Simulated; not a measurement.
Question: La2O3 (La2O3 or Ni2Al3 type, P-3m1) is relaxed with LDA in a plane-wave PAW code. What lattice parameters of the conventional cell result?

Answer: a = 3.883 Å, c = 5.951 Å.

Question: Give the free coordinates with the occupied sites.

Answer: In one choice of origin and axes:

```
atom  site  symmetry       x       y       z
----  ----  --------  ------  ------  ------
La      2d       3m.  0.3333  0.6667  0.2440
O       1a      -3m.  0.0000  0.0000  0.0000
O       2d       3m.  0.6667  0.3333  0.3534
```

Question: Is it a metal or does it have a gap at this level?

Answer: A gap of 3.73 eV, indirect.

Measured, for comparison: gap (eV) 5.50 [optical gap; temperature not stated; phase assumed; as given in arXiv:1208.0503] against 3.73 (no spin–orbit coupling); a (Å) 3.934 [room temperature; 300 K; as given in Juan A. Santana, Jaron T. Krogel, Paul R. C. Kent et al., The Journal of Chemical Physics (2016), arXiv:1608.06321] against 3.883; c (Å) 6.130 [temperature not stated; as given in arXiv:1107.4261] against 5.951. The calculation is for a static lattice.

The LDA relaxation kept the symmetry of its start; phonons on a q-mesh show no instability. Spin–orbit coupling is left out wherever it is not named.

Potentials: the later of the program's two PAW sets.
